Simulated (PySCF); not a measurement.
**BCl (SMILES [B]Cl): SVWN5/def2-TZVPPD**

What is the vertical ionisation energy of BCl at SVWN5/def2-TZVPPD? 

Program for the calculation: PySCF 2.14.0.

2 further runs of the same task are left out: 2 set aside as unsound or not needed.

## 1. The molecule

The species is BCl (2 atoms), meant as a singlet with charge 0. SMILES: `[B]Cl`. The shape is that of a GFN2-xTB optimisation.

Bond lengths: B1–Cl2 1.579 Å.

## 2. A single-point energy at SVWN5/def2-TZVPPD

File input.py:

```python
from pyscf import gto, dft

molecule = gto.M(
    atom='''
B      0.000000     0.000000     0.000000
Cl     0.000000     0.000000     1.578530
''',
    max_memory=1860,
    charge=0,
    verbose=3,
    basis='def2-tzvppd',
)

mf = dft.RKS(molecule, xc='svwn')
mf.grids.level = 5
mf.conv_tol = 1e-10
mf.kernel()
if not mf.converged:
    mf = mf.newton().run(mf.mo_coeff, mf.mo_occ)

energy = mf.e_tot
print('E(%s) = %.9f' % ('SVWN5', energy))
```

Command:

```
OMP_NUM_THREADS=1 python input.py
```

What it wrote:

```text
converged SCF energy = -483.224368069839
E(SVWN5) = -483.224368070
```

It took 3.9 s on 1 thread of Arm Neoverse V1, shared host; peak memory 0.27 GiB.

## 3. The doublet cation

File start.xyz:

```xyz
2

B      0.000000     0.000000     0.000000
Cl     0.000000     0.000000     1.578530
```

File job.py:

```python
from pyscf import gto, dft

mol = gto.Mole()
mol.atom = 'start.xyz'
mol.max_memory = 1860
mol.charge = 1
mol.spin = 1
mol.verbose = 4
mol.basis = 'def2-tzvppd'
mol.build()

ks = dft.UKS(mol, xc='svwn')
ks.grids.level = 5
ks.conv_tol = 1e-10
ks.kernel()
if not ks.converged:
    ks = ks.newton().run(ks.mo_coeff, ks.mo_occ)

etot = ks.e_tot
print('Final energy', etot)
```

Command:

```
OMP_NUM_THREADS=1 python job.py
```

What it wrote:

```text
PySCF version 2.14.0

[INPUT] num. atoms = 2
[INPUT] num. electrons = 21
[INPUT] charge = 1
[INPUT] spin (= nelec alpha-beta = 2S) = 1
[INPUT] symmetry False subgroup None
[INPUT] Mole.unit = angstrom
[INPUT] Symbol           X                Y                Z      unit          X                Y                Z       unit  Magmom
[INPUT]  1 B      0.000000000000   0.000000000000   0.000000000000 AA    0.000000000000   0.000000000000   0.000000000000 Bohr   0.0
[INPUT]  2 Cl     0.000000000000   0.000000000000   1.578530000000 AA    0.000000000000   0.000000000000   2.982989379410 Bohr   0.0

nuclear repulsion = 28.4949053411719
number of shells = 30
number of NR pGTOs = 124
number of NR cGTOs = 88
basis = def2-tzvppd
ecp = {}

******** <class 'pyscf.dft.uks.UKS'> ********
method = UKS
initial guess = minao
damping factor = 0
level_shift factor = 0
DIIS = <class 'pyscf.scf.diis.CDIIS'>
diis_start_cycle = 1
diis_space = 8
diis_damp = 0
SCF conv_tol = 1e-10
SCF conv_tol_grad = None
SCF max_cycles = 50
direct_scf = True
direct_scf_tol = 1e-13
number electrons alpha = 11  beta = 10
XC library pyscf.dft.libxc version 7.0.0
    S. Lehtola, C. Steigemann, M. J.T. Oliveira, and M. A.L. Marques.,  SoftwareX 7, 1–5 (2018)
XC functionals = svwn
    P. A. M. Dirac.,  Math. Proc. Cambridge Philos. Soc. 26, 376 (1930)
    F. Bloch.,  Z. Phys. 57, 545 (1929)
    S. H. Vosko, L. Wilk, and M. Nusair.,  Can. J. Phys. 58, 1200 (1980)
radial grids:
    Treutler-Ahlrichs [JCP 102, 346 (1995); DOI:10.1063/1.469408] (M4) radial grids

becke partition: Becke, JCP 88, 2547 (1988); DOI:10.1063/1.454033
pruning grids: <function nwchem_prune>
grids dens level: 5
symmetrized grids: False
atomic radii adjust function: <function treutler_atomic_radii_adjust>
small_rho_cutoff = 0
Set gradient conv threshold to 1e-05
tot grids = 86208
init E= -483.453279733042
[... the frontier-level lines of each cycle are left out ...]

cycle= 1 E= -482.844508945808  delta_E= 0.609  |g|= 0.193  |ddm|= 0.94
cycle= 2 E= -482.803689972465  delta_E= 0.0408  |g|= 0.334  |ddm|= 0.468
cycle= 3 E= -482.865787618223  delta_E= -0.0621  |g|= 0.132  |ddm|= 0.307
cycle= 4 E= -482.873343995557  delta_E= -0.00756  |g|= 0.00504  |ddm|= 0.0943
cycle= 5 E= -482.873355746522  delta_E= -1.18e-05  |g|= 0.00353  |ddm|= 0.00865
cycle= 6 E= -482.873361118367  delta_E= -5.37e-06  |g|= 0.00122  |ddm|= 0.00301
cycle= 7 E= -482.873362008721  delta_E= -8.9e-07  |g|= 0.000127  |ddm|= 0.00093
cycle= 8 E= -482.873362050218  delta_E= -4.15e-08  |g|= 1.75e-05  |ddm|= 0.000381
cycle= 9 E= -482.873362050703  delta_E= -4.85e-10  |g|= 3e-06  |ddm|= 4.35e-05
cycle= 10 E= -482.873362050708  delta_E= -4.43e-12  |g|= 2.11e-07  |ddm|= 2.65e-06
Extra cycle  E= -482.87336205071  delta_E= -2.22e-12  |g|= 2.26e-07  |ddm|= 3.38e-07
converged SCF energy = -482.87336205071  <S^2> = 0.75841505  2S+1 = 2.0083974
Final energy -482.8733620507099
```

Wall time 6.9 s (1 thread of Arm Neoverse V1, shared host); peak memory 0.27 GiB.

## 4. Summary of results

Level: SVWN5/def2-TZVPPD.

| quantity | value |
| --- | --- |
| singlet BCl: total energy | -483.22437 Eh |
| singlet BCl: dipole moment | 2.62 D |
| singlet BCl: HOMO energy | -5.82 eV |
| singlet BCl: LUMO energy | -2.86 eV |
| singlet BCl: HOMO–LUMO gap | 2.96 eV |
| doublet cation: total energy | -482.87336 Eh |
| doublet cation: HOMO energy (highest over α and β) | -15.76 eV |
| doublet cation: LUMO energy (lowest over α and β) | -13.07 eV |
| doublet cation: ⟨S²⟩ | 0.758 |
| vertical ionisation energy (to the doublet cation) | 9.551 eV |

Removing an electron at fixed nuclei costs 9.55 eV (220 kcal/mol). −ε(HOMO) before ionisation, 5.82 eV, is 3.73 eV below this ionisation energy.
